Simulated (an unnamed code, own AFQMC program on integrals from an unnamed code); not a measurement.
# BH2O+ (singlet): quantum Monte Carlo beside coupled cluster, cc-pVDZ

Aim: compute BH2O+ (singlet) with auxiliary-field quantum Monte Carlo on the same integrals as coupled cluster, and set the energies side by side.

Computed with the unnamed code, Gaussian basis, and an in-house AFQMC program on its integrals; all values are calculated. Level: cc-pVDZ, frozen cores.

Plan: PBE (unrestricted); CCSD(T) on RHF; CCSDT(Q) on RHF; r2SCAN (unrestricted); PBE0 (unrestricted); B3LYP (unrestricted); CCSDTQ on RHF; wB97M-V (unrestricted); CCSD(T) on RHF; B2PLYP (unrestricted); CCSD(T) on RHF; PBE (unrestricted); r2SCAN (unrestricted); PBE0 (unrestricted); B3LYP (unrestricted); wB97M-V (unrestricted); B2PLYP (unrestricted); Phaseless AFQMC, CISD trial on RHF; Free-projection AFQMC, first-order trial on RHF; Phaseless AFQMC, CID trial on RHF; UHF; CCSD(T) on UHF; CCSDT(Q) on UHF; CCSDTQ on UHF; Phaseless AFQMC, CISD trial on UHF; Free-projection AFQMC, first-order trial on UHF.

1 further run of the same task is left out (it didn't finish). Runs told in other sessions of the task aren't counted.

## Step 1: What is computed

The geometry is a PBE0/def2-TZVP stationary point (not a proven minimum) of the parent state, kept for this charge and spin.

4 atoms, charge 1, spin multiplicity 1.

Atoms are counted from 1 here; the program's logs count them from 0.

Bond lengths: B1–O2 1.281 Å, B1–H3 1.211 Å, B1–H4 1.211 Å. Angles: O2–B1–H3 119.9°, O2–B1–H4 119.9°, H3–B1–H4 120.3°.

## Step 2: PBE (unrestricted)

The input, in.yaml:

```yaml
crystal:
  periodic: [false, false, false]
  atoms:
    - {symbol: B, position_ang: [0.000000, 0.000000, 0.668909]}
    - {symbol: O, position_ang: [0.000000, 0.000000, -0.612266]}
    - {symbol: H, position_ang: [0.000000, 1.050271, 1.272063]}
    - {symbol: H, position_ang: [0.000000, -1.050271, 1.272063]}
basis:
  gaussian: {orbitals: cc-pVDZ}
total_charge: 1
magnetization: {spin_polarized: true, initial_magnetization: 0}
hamiltonian: {xc: {name: PBE}}
output: {orbitals: {seedname: orbitals}}
```

On the command line:

```
$ dft run in.yaml --threads 1 --pin off --events-out ev --progress --plain --max-ram 5632MiB --backend cpu
```

Standard output, shortened:

```text
Functional definition: PBE
  name "PBE"
  cite "Perdew, Burke & Ernzerhof, Phys. Rev. Lett. 77, 3865 (1996) doi:10.1103/PhysRevLett.77.3865"
  parent pbe
[...]
405 factors; their error is unknown
[...]
mean field -2739.92912780 eV, -100.6905382560 hartree, gradient 2.3e-6 eV, S^2 0.000000; 6 other end points of the search recorded, 0 dependent functions left out
reference -2739.92915093 eV, -100.6905391058 hartree; 7, 7 occupied and 31, 31 virtual orbitals, 405 factors
Total energy: -2739.92915093 eV, -100.6905391058 hartree
```

Wall time 1 s (1 thread of AMD EPYC 7R13 (Zen 3), shared host); peak memory 1.5 GiB.

From the report: ⟨S²⟩ of the determinant 0.000 (pure singlet: 0.00).

## Step 3: CCSD(T) on RHF

Changes to in.yaml since step 2:

```diff
@@ -10,4 +10,3 @@
 total_charge: 1
-magnetization: {spin_polarized: true, initial_magnetization: 0}
-hamiltonian: {xc: {name: PBE}}
-output: {orbitals: {seedname: orbitals}}
+magnetization: {spin_polarized: false}
+correlation: {method: ccsd_t, electrons: outside_noble_gas, hamiltonian_folder: ham}
```

On the command line:

```
$ dft run in.yaml --threads 1 --pin off --events-out ev --progress --plain --max-ram 16896MiB --backend cuda --devices 0, --max-vram 18GiB
```

Standard output, shortened:

```text
Functional definition: HF
  name "HF"
  cite "Fock, Z. Phys. 61, 126 (1930) doi:10.1007/BF01340294"
  parent pbe
[...]
344 factors; integrals over basis functions are off by at most 7.1e-4 eV
[...]
mean field -2727.52399763 eV, -100.2346581307 hartree, gradient 9.4e-7 eV, S^2 0.000000; 1 other end points of the search recorded, 0 dependent functions left out; unrestricted orbitals would lower it
[...]
reference -2727.52399763 eV, -100.2346581307 hartree; 5, 5 occupied and 31, 31 virtual orbitals, 344 factors
second order -7.03993185 eV of doubles, -0.00000000 eV of singles
cycle   1  -7.26590747 eV  change   -2.3e-1 eV  update   1.6e-1
[...]
cycle  12  -8.12965683 eV  change    1.1e-5 eV  update   4.8e-6
perturbative correction -0.45413039 eV, -0.0166889839 hartree
Total energy: -2736.10778485 eV, -100.5501064927 hartree
```

Run time: 2.3 s. Hardware: 1 × NVIDIA H100 80GB HBM3 with 1 thread of AMD EPYC 7R13 (Zen 3), shared host; peak host memory 1.5 GiB.

From the report: correlation -8.5838 eV; T1 0.068; largest double amplitude 0.22.

This run also writes the integrals to the folder ham.

## Step 4: CCSDT(Q) on RHF

Changes to in.yaml since step 3:

```diff
@@ -11,2 +11,2 @@
 magnetization: {spin_polarized: false}
-correlation: {method: ccsd_t, electrons: outside_noble_gas, hamiltonian_folder: ham}
+correlation: {method: ccsdt_q, electrons: outside_noble_gas}
```

Same command.

Standard output, shortened:

```text
Functional definition: HF
  name "HF"
  cite "Fock, Z. Phys. 61, 126 (1930) doi:10.1007/BF01340294"
  parent pbe
[...]
668 factors; integrals over basis functions are off by at most 1.6e-7 eV
[...]
mean field -2727.52404221 eV, -100.2346597689 hartree, gradient 9.4e-7 eV, S^2 0.000000; 1 other end points of the search recorded, 0 dependent functions left out; unrestricted orbitals would lower it
[...]
reference -2727.52404221 eV, -100.2346597689 hartree; 5, 5 occupied and 31, 31 virtual orbitals, 668 factors
second order -7.03995544 eV of doubles, -0.00000000 eV of singles
cycle   1  -7.26590396 eV  change   -2.3e-1 eV  update   1.7e-1
[...]
cycle  18  -8.56754664 eV  change    3.4e-7 eV  update   4.8e-7
perturbative correction -0.06453584 eV, -0.0023716484 hartree
Total energy: -2736.15612469 eV, -100.5518829492 hartree
```

Run time: 3.1 s. Hardware: 1 × NVIDIA H100 80GB HBM3 with 1 thread of AMD EPYC 7R13 (Zen 3), shared host; peak host memory 1.5 GiB.

From the report: correlation -8.6321 eV; T1 0.068; largest double amplitude 0.27.

## Step 5: r2SCAN (unrestricted)

Changes to in.yaml since step 4:

```diff
@@ -10,3 +10,3 @@
 total_charge: 1
-magnetization: {spin_polarized: false}
-correlation: {method: ccsdt_q, electrons: outside_noble_gas}
+magnetization: {spin_polarized: true, initial_magnetization: 0}
+hamiltonian: {xc: {name: r2SCAN}}
```

On the command line:

```
$ dft run in.yaml --threads 1 --pin off --events-out ev --progress --plain --max-ram 5632MiB --backend cpu
```

Standard output, shortened:

```text
Functional definition: r2SCAN
  name "r2SCAN"
  cite "Furness, Kaplan, Ning, Perdew & Sun, J. Phys. Chem. Lett. 11, 8208 (2020) doi:10.1021/acs.jpclett.0c02405"
  cite "Furness, Kaplan, Ning, Perdew & Sun, J. Phys. Chem. Lett. 11, 9248 (2020) doi:10.1021/acs.jpclett.0c03077"
  parent r2scan
[...]
405 factors; their error is unknown
[...]
mean field -2741.48294473 eV, -100.7476399750 hartree, gradient 7.3e-6 eV, S^2 0.056709; 7 other end points of the search recorded, 0 dependent functions left out
reference -2741.48295207 eV, -100.7476402447 hartree; 7, 7 occupied and 31, 31 virtual orbitals, 405 factors
Total energy: -2741.48295207 eV, -100.7476402447 hartree
```

It took 5 s on 1 thread of AMD EPYC 7R13 (Zen 3), shared host; peak memory 1.5 GiB.

From the report: ⟨S²⟩ of the determinant 0.057 (pure singlet: 0.00).

## Step 6: PBE0 (unrestricted)

Changes to in.yaml since step 5:

```diff
@@ -11,2 +11,3 @@
 magnetization: {spin_polarized: true, initial_magnetization: 0}
-hamiltonian: {xc: {name: r2SCAN}}
+hamiltonian: {xc: {name: PBE0}}
+output: {orbitals: {seedname: orbitals}}
```

The command is unchanged.

Standard output, shortened:

```text
Functional definition: PBE0
  name "PBE0"
  cite "Adamo & Barone, J. Chem. Phys. 110, 6158 (1999) doi:10.1063/1.478522"
  cite "Perdew, Burke & Ernzerhof, Phys. Rev. Lett. 77, 3865 (1996) doi:10.1103/PhysRevLett.77.3865"
  parent pbe
[...]
405 factors; their error is unknown
[...]
mean field -2739.58035213 eV, -100.6777209864 hartree, gradient 1.9e-6 eV, S^2 0.151426; 7 other end points of the search recorded, 0 dependent functions left out
reference -2739.58036950 eV, -100.6777216250 hartree; 7, 7 occupied and 31, 31 virtual orbitals, 405 factors
Total energy: -2739.58036950 eV, -100.6777216250 hartree
```

It took 2 s on 1 thread of AMD EPYC 7R13 (Zen 3), shared host; peak memory 1.5 GiB.

From the report: ⟨S²⟩ of the determinant 0.151 (pure singlet: 0.00).

## Step 7: B3LYP (unrestricted)

Changes to in.yaml since step 6:

```diff
@@ -11,3 +11,2 @@
 magnetization: {spin_polarized: true, initial_magnetization: 0}
-hamiltonian: {xc: {name: PBE0}}
-output: {orbitals: {seedname: orbitals}}
+hamiltonian: {xc: {name: B3LYP}}
```

Launched as before.

Standard output, shortened:

```text
Functional definition: B3LYP
  name "B3LYP"
  cite "Stephens, Devlin, Chabalowski & Frisch, J. Phys. Chem. 98, 11623 (1994) doi:10.1021/j100096a001"
  cite "Becke, Phys. Rev. A 38, 3098 (1988) doi:10.1103/PhysRevA.38.3098"
  cite "Lee, Yang & Parr, Phys. Rev. B 37, 785 (1988) doi:10.1103/PhysRevB.37.785"
  cite "Vosko, Wilk & Nusair, Can. J. Phys. 58, 1200 (1980) doi:10.1139/p80-159"
[...]
405 factors; their error is unknown
[...]
mean field -2743.07055484 eV, -100.8059835702 hartree, gradient 6.4e-6 eV, S^2 0.021910; 5 other end points of the search recorded, 0 dependent functions left out
reference -2743.07071050 eV, -100.8059892909 hartree; 7, 7 occupied and 31, 31 virtual orbitals, 405 factors
Total energy: -2743.07071050 eV, -100.8059892909 hartree
```

Run time: 1.7 s. Hardware: 1 thread of AMD EPYC 7R13 (Zen 3), shared host; peak memory 1.5 GiB.

From the report: ⟨S²⟩ of the determinant 0.022 (pure singlet: 0.00).

## Step 8: CCSDTQ on RHF

Changes to in.yaml since step 7:

```diff
@@ -10,3 +10,3 @@
 total_charge: 1
-magnetization: {spin_polarized: true, initial_magnetization: 0}
-hamiltonian: {xc: {name: B3LYP}}
+magnetization: {spin_polarized: false}
+correlation: {method: ccsdtq, electrons: outside_noble_gas}
```

On the command line:

```
$ dft run in.yaml --threads 1 --pin off --events-out ev --progress --plain --max-ram 16896MiB --backend cuda --devices 0, --max-vram 18GiB
```

Standard output, shortened:

```text
Functional definition: HF
  name "HF"
  cite "Fock, Z. Phys. 61, 126 (1930) doi:10.1007/BF01340294"
  parent pbe
[...]
668 factors; integrals over basis functions are off by at most 1.6e-7 eV
[...]
mean field -2727.52404221 eV, -100.2346597689 hartree, gradient 9.4e-7 eV, S^2 0.000000; 1 other end points of the search recorded, 0 dependent functions left out; unrestricted orbitals would lower it
2 core orbitals not correlated: weight in the atoms' cores, before any rotation towards them, 1.000 or more for the frozen orbitals, at most 0.000 for the correlated occupied ones
reference -2727.52404221 eV, -100.2346597689 hartree; 5, 5 occupied and 31, 31 virtual orbitals, 668 factors
second order -7.03995544 eV of doubles, -0.00000000 eV of singles
cycle   1  -7.26590396 eV  change   -2.3e-1 eV  update   1.7e-1
[...]
cycle  20  -8.61994710 eV  change    5.8e-8 eV  update   4.7e-7
Total energy: -2736.14398931 eV, -100.5514369820 hartree
```

Wall time 7 s (1 × NVIDIA H100 80GB HBM3 with 1 thread of AMD EPYC 7R13 (Zen 3), shared host); peak host memory 1.5 GiB.

From the report: correlation -8.6199 eV; T1 0.068; largest double amplitude 0.28.

## Step 9: wB97M-V (unrestricted)

Changes to in.yaml since step 8:

```diff
@@ -10,3 +10,4 @@
 total_charge: 1
-magnetization: {spin_polarized: false}
-correlation: {method: ccsdtq, electrons: outside_noble_gas}
+magnetization: {spin_polarized: true, initial_magnetization: 0}
+hamiltonian: {xc: {name: wB97M-V}}
+output: {orbitals: {seedname: orbitals}}
```

On the command line:

```
$ dft run in.yaml --threads 1 --pin off --events-out ev --progress --plain --max-ram 5632MiB --backend cpu
```

Standard output, shortened:

```text
Functional definition: wB97M-V
  name "wB97M-V"
  cite "Mardirossian & Head-Gordon, J. Chem. Phys. 144, 214110 (2016) doi:10.1063/1.4952647"
  cite "Becke, J. Chem. Phys. 107, 8554 (1997) doi:10.1063/1.475007"
  cite "Vydrov & Van Voorhis, J. Chem. Phys. 133, 244103 (2010) doi:10.1063/1.3521275"
  # Of w^i u^j: cxij and so on, Table III.
[...]
  gx(w, u) = 1 - cx + cx01*u + cx10*w
[...]
      + integral(e_c_pw_mod_opposite_spin*gos(b97_w_opposite, b97_u_opposite)) + vv10(b, c)
405 factors; their error is unknown
111 factors; integrals over basis functions are off by at most 1.2e-5 eV
[...]
mean field -2741.77139863 eV, -100.7582404604 hartree, gradient 8.7e-6 eV, S^2 0.000000; 2 other end points of the search recorded, 0 dependent functions left out
reference -2741.77142565 eV, -100.7582414532 hartree; 7, 7 occupied and 31, 31 virtual orbitals, 405 factors
Total energy: -2741.77142565 eV, -100.7582414532 hartree
```

Wall time 3.4 s (1 thread of AMD EPYC 7R13 (Zen 3), shared host); peak memory 1.5 GiB.

From the report: ⟨S²⟩ of the determinant 0.000 (pure singlet: 0.00).

## Step 10: CCSD(T) on RHF

Changes to in.yaml since step 9:

```diff
@@ -8,6 +8,5 @@
 basis:
-  gaussian: {orbitals: cc-pVDZ}
+  gaussian: {orbitals: def2-TZVPP}
 total_charge: 1
-magnetization: {spin_polarized: true, initial_magnetization: 0}
-hamiltonian: {xc: {name: wB97M-V}}
-output: {orbitals: {seedname: orbitals}}
+magnetization: {spin_polarized: false}
+correlation: {method: ccsd_t, electrons: outside_noble_gas}
```

On the command line:

```
$ dft run in.yaml --threads 1 --pin off --events-out ev --progress --plain --max-ram 16896MiB --backend cuda --devices 0, --max-vram 18GiB
```

Standard output, shortened:

```text
Functional definition: HF
  name "HF"
  cite "Fock, Z. Phys. 61, 126 (1930) doi:10.1007/BF01340294"
  parent pbe
[...]
547 factors; integrals over basis functions are off by at most 1.6e-3 eV
[...]
mean field -2728.41656334 eV, -100.2674593156 hartree, gradient 3.0e-6 eV, S^2 0.000000; 1 other end points of the search recorded, 0 dependent functions left out; unrestricted orbitals would lower it
[...]
reference -2728.41656334 eV, -100.2674593156 hartree; 5, 5 occupied and 83, 83 virtual orbitals, 547 factors
second order -8.59160971 eV of doubles, -0.00000000 eV of singles
cycle   1  -8.72035846 eV  change   -1.3e-1 eV  update   1.6e-1
[...]
cycle  12  -9.60032452 eV  change    6.4e-6 eV  update   7.0e-6
perturbative correction -0.59705189 eV, -0.0219412522 hartree
Total energy: -2738.61393975 eV, -100.6422059865 hartree
```

It took 2.1 s on 1 × NVIDIA H100 80GB HBM3 with 1 thread of AMD EPYC 7R13 (Zen 3), shared host; peak host memory 1.5 GiB.

From the report: correlation -10.1974 eV; T1 0.069; largest double amplitude 0.22.

(Continued in part 2 of 3.)
